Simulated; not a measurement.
# CH₃Al (singlet): PBE, BLYP, revPBE over a scan of the distance Al1–H3, cc-pVDZ

How well do these functionals follow the top wave-function level for CH₃Al (singlet) over a scan of the distance Al1–H3?

Program: an electronic-structure code, Gaussian basis. Level of theory: cc-pVDZ, all electrons in the functionals. These are calculated values, not measurements.

To be run: PBE, BLYP, revPBE, at 1.282 Å; 1.397 Å; 1.583 Å; 1.698 Å; 1.906 Å; 2.231 Å; 2.513 Å; 2.911 Å; 3.444 Å; 4.240 Å; 5.477 Å.

23 further runs of the same task are left out: 2 for a known fault of the program, 16 that didn't finish, 5 set aside as unsound or not needed.

## Step 1: The geometry

The geometry derives from a PBE0/def2-TZVP stationary point (not a proven minimum). One bond is set to the value named and the two fragments are kept rigid.

5 atoms, charge 0, spin multiplicity 1.

Atoms are counted from 1 here; the program's logs count them from 0.

Bond lengths: Al1–C2 1.845 Å, Al1–H3 1.583 Å, Al1–H4 1.583 Å, C2–H5 1.084 Å. Angles: C2–Al1–H3 115.2°, C2–Al1–H4 115.2°, H3–Al1–H4 129.7°, Al1–C2–H5 180.0°.

No dispersion term is added.

The geometry shown and the zero of energy belong to the point 1.583 Å. The yardstick, UCCSD(T), and other wave-function levels (R restricted, U unrestricted, valence and pair active spaces) come from earlier runs.

## Step 2: PBE, 1.282 Å

File in.yaml:

```yaml
crystal:
  periodic: [false, false, false]
  atoms:
    - {symbol: Al, position_ang: [0.000000, 0.006530, 0.568456]}
    - {symbol: C, position_ang: [0.000000, 0.006530, -1.276591]}
    - {symbol: H, position_ang: [0.000000, 1.166817, 1.113670]}
    - {symbol: H, position_ang: [0.000000, -1.425946, 1.241570]}
    - {symbol: H, position_ang: [0.000000, 0.006530, -2.360280]}
basis:
  gaussian: {orbitals: cc-pVDZ}
magnetization: {spin_polarized: true, initial_magnetization: 0}
hamiltonian: {xc: {name: PBE}}
output: {orbitals: {seedname: orbitals}}
```

Started as:

```bash
$ dft run in.yaml --threads 1 --pin off --events-out ev --progress --plain --max-ram 2393MiB
```

The log of the run (excerpt; [...] marks lines left out):

```text
Functional definition: PBE
  name "PBE"
  cite "Perdew, Burke & Ernzerhof, Phys. Rev. Lett. 77, 3865 (1996) doi:10.1103/PhysRevLett.77.3865"
  parent pbe
[...]
607 factors; their error is unknown
[...]
mean field -7671.84185199 eV, -281.9349878994 hartree, gradient 4.1e-6 eV, S^2 0.899838; 6 other end points of the search recorded, 0 dependent functions left out
reference -7671.84189015 eV, -281.9349893017 hartree; 11, 11 occupied and 36, 36 virtual orbitals, 607 factors
Total energy: -7671.84189015 eV, -281.9349893017 hartree
```

Run time: 6.5 s. Hardware: 1 thread of Arm Neoverse V1, shared host.

From the report: ⟨S²⟩ of the determinant 0.900 (pure singlet: 0.00). The determinant is far from a pure spin state, so its energy mixes those of several spin states (harmless only where they are near-degenerate, as at dissociation).

## Step 3: PBE, 1.397 Å

File in.yaml:

```yaml
crystal:
  periodic: [false, false, false]
  atoms:
    - {symbol: Al, position_ang: [0.000000, 0.004033, 0.567283]}
    - {symbol: C, position_ang: [0.000000, 0.004033, -1.277764]}
    - {symbol: H, position_ang: [0.000000, 1.268402, 1.161404]}
    - {symbol: H, position_ang: [0.000000, -1.428443, 1.240397]}
    - {symbol: H, position_ang: [0.000000, 0.004033, -2.361453]}
basis:
  gaussian: {orbitals: cc-pVDZ}
magnetization: {spin_polarized: true, initial_magnetization: 0}
hamiltonian: {xc: {name: PBE}}
output: {orbitals: {seedname: orbitals}}
```

Same command.

The log of the run (excerpt; [...] marks lines left out):

```text
Functional definition: PBE
  name "PBE"
  cite "Perdew, Burke & Ernzerhof, Phys. Rev. Lett. 77, 3865 (1996) doi:10.1103/PhysRevLett.77.3865"
  parent pbe
[...]
607 factors; their error is unknown
[...]
mean field -7672.48699635 eV, -281.9586965176 hartree, gradient 1.1e-5 eV, S^2 0.900693; 6 other end points of the search recorded, 0 dependent functions left out
reference -7672.48703431 eV, -281.9586979126 hartree; 11, 11 occupied and 36, 36 virtual orbitals, 607 factors
Total energy: -7672.48703431 eV, -281.9586979126 hartree
```

Run time: 7 s. Hardware: 1 thread of Arm Neoverse V1, shared host.

From the report: ⟨S²⟩ of the determinant 0.901 (pure singlet: 0.00). The determinant is far from a pure spin state, so its energy mixes those of several spin states (harmless only where they are near-degenerate, as at dissociation).

## Step 4: PBE, 1.583 Å

File in.yaml:

```yaml
crystal:
  periodic: [false, false, false]
  atoms:
    - {symbol: Al, position_ang: [0.000000, 0.000000, 0.565388]}
    - {symbol: C, position_ang: [0.000000, 0.000000, -1.279659]}
    - {symbol: H, position_ang: [0.000000, 1.432477, 1.238502]}
    - {symbol: H, position_ang: [0.000000, -1.432476, 1.238502]}
    - {symbol: H, position_ang: [0.000000, 0.000000, -2.363348]}
basis:
  gaussian: {orbitals: cc-pVDZ}
magnetization: {spin_polarized: true, initial_magnetization: 0}
hamiltonian: {xc: {name: PBE}}
output: {orbitals: {seedname: orbitals}}
```

Same command.

The log of the run (excerpt; [...] marks lines left out):

```text
Functional definition: PBE
  name "PBE"
  cite "Perdew, Burke & Ernzerhof, Phys. Rev. Lett. 77, 3865 (1996) doi:10.1103/PhysRevLett.77.3865"
  parent pbe
[...]
607 factors; their error is unknown
[...]
mean field -7672.83049153 eV, -281.9713197326 hartree, gradient 8.6e-6 eV, S^2 0.902203; 6 other end points of the search recorded, 0 dependent functions left out
reference -7672.83052925 eV, -281.9713211187 hartree; 11, 11 occupied and 36, 36 virtual orbitals, 607 factors
Total energy: -7672.83052925 eV, -281.9713211187 hartree
```

Run time: 6.5 s. Hardware: 1 thread of Arm Neoverse V1, shared host.

From the report: ⟨S²⟩ of the determinant 0.902 (pure singlet: 0.00). The determinant is far from a pure spin state, so its energy mixes those of several spin states (harmless only where they are near-degenerate, as at dissociation).

## Step 5: PBE, 1.698 Å

File in.yaml:

```yaml
crystal:
  periodic: [false, false, false]
  atoms:
    - {symbol: Al, position_ang: [0.000000, -0.002502, 0.564212]}
    - {symbol: C, position_ang: [0.000000, -0.002502, -1.280835]}
    - {symbol: H, position_ang: [0.000000, 1.534290, 1.286343]}
    - {symbol: H, position_ang: [0.000000, -1.434978, 1.237326]}
    - {symbol: H, position_ang: [0.000000, -0.002502, -2.364524]}
basis:
  gaussian: {orbitals: cc-pVDZ}
magnetization: {spin_polarized: true, initial_magnetization: 0}
hamiltonian: {xc: {name: PBE}}
output: {orbitals: {seedname: orbitals}}
```

Same command.

The log of the run (excerpt; [...] marks lines left out):

```text
Functional definition: PBE
  name "PBE"
  cite "Perdew, Burke & Ernzerhof, Phys. Rev. Lett. 77, 3865 (1996) doi:10.1103/PhysRevLett.77.3865"
  parent pbe
[...]
607 factors; their error is unknown
[...]
mean field -7672.78678741 eV, -281.9697136357 hartree, gradient 9.7e-7 eV, S^2 0.903140; 6 other end points of the search recorded, 0 dependent functions left out
reference -7672.78682519 eV, -281.9697150239 hartree; 11, 11 occupied and 36, 36 virtual orbitals, 607 factors
Total energy: -7672.78682519 eV, -281.9697150239 hartree
```

Run time: 6.5 s. Hardware: 1 thread of Arm Neoverse V1, shared host.

From the report: ⟨S²⟩ of the determinant 0.903 (pure singlet: 0.00). The determinant is far from a pure spin state, so its energy mixes those of several spin states (harmless only where they are near-degenerate, as at dissociation).

From 1.583 Å: +4.2 kJ/mol.

## Step 6: PBE, 1.906 Å

File in.yaml:

```yaml
crystal:
  periodic: [false, false, false]
  atoms:
    - {symbol: Al, position_ang: [0.000000, -0.007019, 0.562090]}
    - {symbol: C, position_ang: [0.000000, -0.007019, -1.282957]}
    - {symbol: H, position_ang: [0.000000, 1.718026, 1.372680]}
    - {symbol: H, position_ang: [0.000000, -1.439495, 1.235204]}
    - {symbol: H, position_ang: [0.000000, -0.007019, -2.366646]}
basis:
  gaussian: {orbitals: cc-pVDZ}
magnetization: {spin_polarized: true, initial_magnetization: 0}
hamiltonian: {xc: {name: PBE}}
output: {orbitals: {seedname: orbitals}}
```

The command is unchanged.

The log of the run (excerpt; [...] marks lines left out):

```text
Functional definition: PBE
  name "PBE"
  cite "Perdew, Burke & Ernzerhof, Phys. Rev. Lett. 77, 3865 (1996) doi:10.1103/PhysRevLett.77.3865"
  parent pbe
[...]
607 factors; their error is unknown
[...]
mean field -7672.45267954 eV, -281.9574353980 hartree, gradient 7.7e-6 eV, S^2 0.904512; 6 other end points of the search recorded, 0 dependent functions left out
reference -7672.45271755 eV, -281.9574367949 hartree; 11, 11 occupied and 36, 36 virtual orbitals, 607 factors
Total energy: -7672.45271755 eV, -281.9574367949 hartree
```

Run time: 7 s. Hardware: 1 thread of Arm Neoverse V1, shared host.

From the report: ⟨S²⟩ of the determinant 0.905 (pure singlet: 0.00). The determinant is far from a pure spin state, so its energy mixes those of several spin states (harmless only where they are near-degenerate, as at dissociation).

From 1.583 Å: +36.5 kJ/mol.

## Step 7: PBE, 2.231 Å

File in.yaml:

```yaml
crystal:
  periodic: [false, false, false]
  atoms:
    - {symbol: Al, position_ang: [0.000000, -0.014075, 0.558774]}
    - {symbol: C, position_ang: [0.000000, -0.014075, -1.286273]}
    - {symbol: H, position_ang: [0.000000, 2.005114, 1.507582]}
    - {symbol: H, position_ang: [0.000000, -1.446551, 1.231888]}
    - {symbol: H, position_ang: [0.000000, -0.014075, -2.369962]}
basis:
  gaussian: {orbitals: cc-pVDZ}
magnetization: {spin_polarized: true, initial_magnetization: 0}
hamiltonian: {xc: {name: PBE}}
output: {orbitals: {seedname: orbitals}}
```

Launched as before.

The log of the run (excerpt; [...] marks lines left out):

```text
Functional definition: PBE
  name "PBE"
  cite "Perdew, Burke & Ernzerhof, Phys. Rev. Lett. 77, 3865 (1996) doi:10.1103/PhysRevLett.77.3865"
  parent pbe
[...]
607 factors; their error is unknown
[...]
mean field -7671.68281827 eV, -281.9291435179 hartree, gradient 6.2e-6 eV, S^2 0.905427; 11 other end points of the search recorded, 0 dependent functions left out
reference -7671.68285632 eV, -281.9291449163 hartree; 11, 11 occupied and 36, 36 virtual orbitals, 607 factors
Total energy: -7671.68285632 eV, -281.9291449163 hartree
```

Wall time 9.5 s (1 thread of Arm Neoverse V1, shared host).

From the report: ⟨S²⟩ of the determinant 0.905 (pure singlet: 0.00). The determinant is far from a pure spin state, so its energy mixes those of several spin states (harmless only where they are near-degenerate, as at dissociation).

From 1.583 Å: +110.7 kJ/mol.

## Step 8: PBE, 2.513 Å

File in.yaml:

```yaml
crystal:
  periodic: [false, false, false]
  atoms:
    - {symbol: Al, position_ang: [0.000000, -0.020198, 0.555897]}
    - {symbol: C, position_ang: [0.000000, -0.020198, -1.289150]}
    - {symbol: H, position_ang: [0.000000, 2.254219, 1.624635]}
    - {symbol: H, position_ang: [0.000000, -1.452674, 1.229011]}
    - {symbol: H, position_ang: [0.000000, -0.020198, -2.372839]}
basis:
  gaussian: {orbitals: cc-pVDZ}
magnetization: {spin_polarized: true, initial_magnetization: 0}
hamiltonian: {xc: {name: PBE}}
output: {orbitals: {seedname: orbitals}}
```

Launched as before.

The log of the run (excerpt; [...] marks lines left out):

```text
Functional definition: PBE
  name "PBE"
  cite "Perdew, Burke & Ernzerhof, Phys. Rev. Lett. 77, 3865 (1996) doi:10.1103/PhysRevLett.77.3865"
  parent pbe
[...]
607 factors; their error is unknown
[...]
mean field -7671.01135281 eV, -281.9044676175 hartree, gradient 5.4e-6 eV, S^2 0.904918; 8 other end points of the search recorded, 0 dependent functions left out
reference -7671.01139139 eV, -281.9044690354 hartree; 11, 11 occupied and 36, 36 virtual orbitals, 607 factors
Total energy: -7671.01139139 eV, -281.9044690354 hartree
```

Run time: 13 s. Hardware: 1 thread of Arm Neoverse V1, shared host.

From the report: ⟨S²⟩ of the determinant 0.905 (pure singlet: 0.00). The determinant is far from a pure spin state, so its energy mixes those of several spin states (harmless only where they are near-degenerate, as at dissociation).

From 1.583 Å: +175.5 kJ/mol.

## Step 9: PBE, 2.911 Å

File in.yaml:

```yaml
crystal:
  periodic: [false, false, false]
  atoms:
    - {symbol: Al, position_ang: [0.000000, -0.028839, 0.551837]}
    - {symbol: C, position_ang: [0.000000, -0.028839, -1.293210]}
    - {symbol: H, position_ang: [0.000000, 2.605791, 1.789837]}
    - {symbol: H, position_ang: [0.000000, -1.461315, 1.224951]}
    - {symbol: H, position_ang: [0.000000, -0.028839, -2.376899]}
basis:
  gaussian: {orbitals: cc-pVDZ}
magnetization: {spin_polarized: true, initial_magnetization: 0}
hamiltonian: {xc: {name: PBE}}
output: {orbitals: {seedname: orbitals}}
```

Launched as before.

The log of the run (excerpt; [...] marks lines left out):

```text
Functional definition: PBE
  name "PBE"
  cite "Perdew, Burke & Ernzerhof, Phys. Rev. Lett. 77, 3865 (1996) doi:10.1103/PhysRevLett.77.3865"
  parent pbe
[...]
607 factors; their error is unknown
[...]
mean field -7670.30835260 eV, -281.8786328365 hartree, gradient 5.7e-6 eV, S^2 1.174986; 12 other end points of the search recorded, 0 dependent functions left out
reference -7670.30839469 eV, -281.8786343829 hartree; 11, 11 occupied and 36, 36 virtual orbitals, 607 factors
Total energy: -7670.30839469 eV, -281.8786343829 hartree
```

Run time: 11 s. Hardware: 1 thread of Arm Neoverse V1, shared host.

From the report: ⟨S²⟩ of the determinant 1.175 (pure singlet: 0.00). The determinant is far from a pure spin state, so its energy mixes those of several spin states (harmless only where they are near-degenerate, as at dissociation).

From 1.583 Å: +243.3 kJ/mol.

## Step 10: PBE, 3.444 Å

File in.yaml:

```yaml
crystal:
  periodic: [false, false, false]
  atoms:
    - {symbol: Al, position_ang: [0.000000, -0.040411, 0.546399]}
    - {symbol: C, position_ang: [0.000000, -0.040411, -1.298648]}
    - {symbol: H, position_ang: [0.000000, 3.076616, 2.011075]}
    - {symbol: H, position_ang: [0.000000, -1.472887, 1.219513]}
    - {symbol: H, position_ang: [0.000000, -0.040411, -2.382337]}
basis:
  gaussian: {orbitals: cc-pVDZ}
magnetization: {spin_polarized: true, initial_magnetization: 0}
hamiltonian: {xc: {name: PBE}}
output: {orbitals: {seedname: orbitals}}
```

The command is unchanged.

The log of the run (excerpt; [...] marks lines left out):

```text
Functional definition: PBE
  name "PBE"
  cite "Perdew, Burke & Ernzerhof, Phys. Rev. Lett. 77, 3865 (1996) doi:10.1103/PhysRevLett.77.3865"
  parent pbe
[...]
607 factors; their error is unknown
[...]
mean field -7669.98704552 eV, -281.8668250188 hartree, gradient 3.2e-6 eV, S^2 1.356200; 14 other end points of the search recorded, 0 dependent functions left out
reference -7669.98708864 eV, -281.8668266036 hartree; 11, 11 occupied and 36, 36 virtual orbitals, 607 factors
Total energy: -7669.98708864 eV, -281.8668266036 hartree
```

Wall time 11 s (1 thread of Arm Neoverse V1, shared host).

From the report: ⟨S²⟩ of the determinant 1.356 (pure singlet: 0.00). The determinant is far from a pure spin state, so its energy mixes those of several spin states (harmless only where they are near-degenerate, as at dissociation).

From 1.583 Å: +274.4 kJ/mol.

## Step 11: PBE, 4.240 Å

File in.yaml:

```yaml
crystal:
  periodic: [false, false, false]
  atoms:
    - {symbol: Al, position_ang: [0.000000, -0.057694, 0.538278]}
    - {symbol: C, position_ang: [0.000000, -0.057694, -1.306769]}
    - {symbol: H, position_ang: [0.000000, 3.779761, 2.341480]}
    - {symbol: H, position_ang: [0.000000, -1.490170, 1.211392]}
    - {symbol: H, position_ang: [0.000000, -0.057694, -2.390458]}
basis:
  gaussian: {orbitals: cc-pVDZ}
magnetization: {spin_polarized: true, initial_magnetization: 0}
hamiltonian: {xc: {name: PBE}}
output: {orbitals: {seedname: orbitals}}
```

Launched as before.

The log of the run (excerpt; [...] marks lines left out):

```text
Functional definition: PBE
  name "PBE"
  cite "Perdew, Burke & Ernzerhof, Phys. Rev. Lett. 77, 3865 (1996) doi:10.1103/PhysRevLett.77.3865"
  parent pbe
[...]
607 factors; their error is unknown
[...]
mean field -7670.03797931 eV, -281.8686968012 hartree, gradient 1.3e-5 eV, S^2 1.434820; 15 other end points of the search recorded, 0 dependent functions left out
reference -7670.03802529 eV, -281.8686984909 hartree; 11, 11 occupied and 36, 36 virtual orbitals, 607 factors
Total energy: -7670.03802529 eV, -281.8686984909 hartree
```

Wall time 11 s (1 thread of Arm Neoverse V1, shared host).

From the report: ⟨S²⟩ of the determinant 1.435 (pure singlet: 0.00). The determinant is far from a pure spin state, so its energy mixes those of several spin states (harmless only where they are near-degenerate, as at dissociation).

From 1.583 Å: +269.4 kJ/mol.

## Step 12: PBE, 5.477 Å

File in.yaml:

```yaml
crystal:
  periodic: [false, false, false]
  atoms:
    - {symbol: Al, position_ang: [0.000000, -0.084552, 0.525658]}
    - {symbol: C, position_ang: [0.000000, -0.084552, -1.319389]}
    - {symbol: H, position_ang: [0.000000, 4.872463, 2.854935]}
    - {symbol: H, position_ang: [0.000000, -1.517028, 1.198772]}
    - {symbol: H, position_ang: [0.000000, -0.084552, -2.403078]}
basis:
  gaussian: {orbitals: cc-pVDZ}
magnetization: {spin_polarized: true, initial_magnetization: 0}
hamiltonian: {xc: {name: PBE}}
output: {orbitals: {seedname: orbitals}}
```

The command is unchanged.

The log of the run (excerpt; [...] marks lines left out):

```text
Functional definition: PBE
  name "PBE"
  cite "Perdew, Burke & Ernzerhof, Phys. Rev. Lett. 77, 3865 (1996) doi:10.1103/PhysRevLett.77.3865"
  parent pbe
[...]
607 factors; their error is unknown
[...]
mean field -7670.04278514 eV, -281.8688734121 hartree, gradient 2.3e-5 eV, S^2 1.446203; 13 other end points of the search recorded, 0 dependent functions left out
reference -7670.04283386 eV, -281.8688752025 hartree; 11, 11 occupied and 36, 36 virtual orbitals, 607 factors
Total energy: -7670.04283386 eV, -281.8688752025 hartree
```

Run time: 9.5 s. Hardware: 1 thread of Arm Neoverse V1, shared host.

From the report: ⟨S²⟩ of the determinant 1.446 (pure singlet: 0.00). The determinant is far from a pure spin state, so its energy mixes those of several spin states (harmless only where they are near-degenerate, as at dissociation).

From 1.583 Å: +269.0 kJ/mol.

## Step 13: BLYP, 1.282 Å

File in.yaml:

```yaml
crystal:
  periodic: [false, false, false]
  atoms:
    - {symbol: Al, position_ang: [0.000000, 0.006530, 0.568456]}
    - {symbol: C, position_ang: [0.000000, 0.006530, -1.276591]}
    - {symbol: H, position_ang: [0.000000, 1.166817, 1.113670]}
    - {symbol: H, position_ang: [0.000000, -1.425946, 1.241570]}
    - {symbol: H, position_ang: [0.000000, 0.006530, -2.360280]}
basis:
  gaussian: {orbitals: cc-pVDZ}
magnetization: {spin_polarized: true, initial_magnetization: 0}
hamiltonian: {xc: {name: BLYP}}
```

Launched as before.

The log of the run (excerpt; [...] marks lines left out):

```text
Functional definition: BLYP
  name "BLYP"
  cite "Becke, Phys. Rev. A 38, 3098 (1988) doi:10.1103/PhysRevA.38.3098"
  cite "Lee, Yang & Parr, Phys. Rev. B 37, 785 (1988) doi:10.1103/PhysRevB.37.785"
[...]
607 factors; their error is unknown
[...]
mean field -7676.84526743 eV, -282.1188600254 hartree, gradient 5.6e-6 eV, S^2 0.881621; 9 other end points of the search recorded, 0 dependent functions left out
reference -7676.84556360 eV, -282.1188709094 hartree; 11, 11 occupied and 36, 36 virtual orbitals, 607 factors
Total energy: -7676.84556360 eV, -282.1188709094 hartree
```

It took 6.5 s on 1 thread of Arm Neoverse V1, shared host.

From the report: ⟨S²⟩ of the determinant 0.882 (pure singlet: 0.00). The determinant is far from a pure spin state, so its energy mixes those of several spin states (harmless only where they are near-degenerate, as at dissociation).

## Step 14: BLYP, 1.397 Å

File in.yaml:

```yaml
crystal:
  periodic: [false, false, false]
  atoms:
    - {symbol: Al, position_ang: [0.000000, 0.004033, 0.567283]}
    - {symbol: C, position_ang: [0.000000, 0.004033, -1.277764]}
    - {symbol: H, position_ang: [0.000000, 1.268402, 1.161404]}
    - {symbol: H, position_ang: [0.000000, -1.428443, 1.240397]}
    - {symbol: H, position_ang: [0.000000, 0.004033, -2.361453]}
basis:
  gaussian: {orbitals: cc-pVDZ}
magnetization: {spin_polarized: true, initial_magnetization: 0}
hamiltonian: {xc: {name: BLYP}}
```

The command is unchanged.

The log of the run (excerpt; [...] marks lines left out):

```text
Functional definition: BLYP
  name "BLYP"
  cite "Becke, Phys. Rev. A 38, 3098 (1988) doi:10.1103/PhysRevA.38.3098"
  cite "Lee, Yang & Parr, Phys. Rev. B 37, 785 (1988) doi:10.1103/PhysRevB.37.785"
[...]
607 factors; their error is unknown
[...]
mean field -7677.47099723 eV, -282.1418551715 hartree, gradient 5.8e-6 eV, S^2 0.882693; 9 other end points of the search recorded, 0 dependent functions left out
reference -7677.47129328 eV, -282.1418660512 hartree; 11, 11 occupied and 36, 36 virtual orbitals, 607 factors
Total energy: -7677.47129328 eV, -282.1418660512 hartree
```

Run time: 6 s. Hardware: 1 thread of Arm Neoverse V1, shared host.

From the report: ⟨S²⟩ of the determinant 0.883 (pure singlet: 0.00). The determinant is far from a pure spin state, so its energy mixes those of several spin states (harmless only where they are near-degenerate, as at dissociation).

## Step 15: BLYP, 1.583 Å

File in.yaml:

```yaml
crystal:
  periodic: [false, false, false]
  atoms:
    - {symbol: Al, position_ang: [0.000000, 0.000000, 0.565388]}
    - {symbol: C, position_ang: [0.000000, 0.000000, -1.279659]}
    - {symbol: H, position_ang: [0.000000, 1.432477, 1.238502]}
    - {symbol: H, position_ang: [0.000000, -1.432476, 1.238502]}
    - {symbol: H, position_ang: [0.000000, 0.000000, -2.363348]}
basis:
  gaussian: {orbitals: cc-pVDZ}
magnetization: {spin_polarized: true, initial_magnetization: 0}
hamiltonian: {xc: {name: BLYP}}
```

The command is unchanged.

The log of the run (excerpt; [...] marks lines left out):

```text
Functional definition: BLYP
  name "BLYP"
  cite "Becke, Phys. Rev. A 38, 3098 (1988) doi:10.1103/PhysRevA.38.3098"
  cite "Lee, Yang & Parr, Phys. Rev. B 37, 785 (1988) doi:10.1103/PhysRevB.37.785"
[...]
607 factors; their error is unknown
[...]
mean field -7677.79149604 eV, -282.1536332856 hartree, gradient 7.0e-6 eV, S^2 0.884528; 9 other end points of the search recorded, 0 dependent functions left out
reference -7677.79179200 eV, -282.1536441617 hartree; 11, 11 occupied and 36, 36 virtual orbitals, 607 factors
Total energy: -7677.79179200 eV, -282.1536441617 hartree
```

It took 6.5 s on 1 thread of Arm Neoverse V1, shared host.

From the report: ⟨S²⟩ of the determinant 0.885 (pure singlet: 0.00). The determinant is far from a pure spin state, so its energy mixes those of several spin states (harmless only where they are near-degenerate, as at dissociation).

(Part 1 of 3 ends here.)
